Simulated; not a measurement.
## How the band gap of chalcopyrite CdSnP2 moves with the method

The reference, 1.17 eV (measured, temperature not stated, no zero-point or thermal correction, direct or pseudo-direct at Γ; as tabulated in Ghosh et al. (2024), arXiv:2401.16805), is not set against levels without spin–orbit coupling, which matters for this solid.

```
level (code)        value (eV)  cell (Å³/atom)
------------------  ----------  --------------
PBE-D4     (withheld)           25.21
rVV10            0.05           26.48
r²SCAN-D4        0.84           25.24
```

Question: Fill in the missing entries.

Answer: 
- PBE-D4, value (eV): 0.42

Computed values are for a static lattice. Spin–orbit coupling is included only where a level's name says +SOC; with heavier elements it mostly lowers gaps and can invert bands.  PBE-D4, rVV10, r²SCAN-D4: the relaxation could not lower the start's symmetry, so the cell can be a saddle point above a distorted one. Each level is taken at its own relaxed cell. Cutoffs differ between the levels. The program's density-functional and Hartree–Fock values are scalar-relativistic unless marked +SOC, with PAW data made under PBE.
